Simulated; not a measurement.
Rock-salt CaTe, treated with PBEsol-D3(BJ) (plane waves, PAW).

Numerical settings: plane-wave cutoff 520 eV, 10×10×10 k mesh, Fermi–Dirac smearing 0.01 eV, scalar-relativistic PAW data made under PBE.

Equation-of-state points:

| V (Å³/atom) | E − E_lowest (meV/atom) | P (GPa) |
|---|---|---|
| 27.884 | 16.35 | 3.12 |
| 28.478 | 6.97 | 1.97 |
| 29.071 | 1.65 | 0.92 |
| 29.664 | 0.00 | -0.02 |
| 30.258 | 1.66 | -0.87 |
| 30.851 | 6.31 | -1.63 |
| 31.444 | 13.66 | -2.33 |

Task: Fit the third-order Birch–Murnaghan equation and give B0 and B′.

Result: V0 = 29.654 Å³/atom, B0 = 44.7 GPa, B′ = 4.1 (fit to the energies at full precision).

Measured, for comparison: bulk modulus 41.8 GPa (temperature not stated, no zero-point or thermal correction; as tabulated in Roshan et al. (2021), arXiv:2110.13857); equilibrium volume per atom 31.98 Å³/atom (room temperature, no zero-point or thermal correction; as tabulated in Lucero et al. (2012), arXiv:1111.4515). Computed (rounded) less measured: bulk modulus +7 %, equilibrium volume per atom -7.3 %. A static lattice is as a rule a little smaller and stiffer than an uncorrected measurement, which narrows the difference in the bulk modulus and would widen misses of the other sign.

Spin–orbit coupling is not included.

It cost very roughly 50 core-seconds of CPU time.
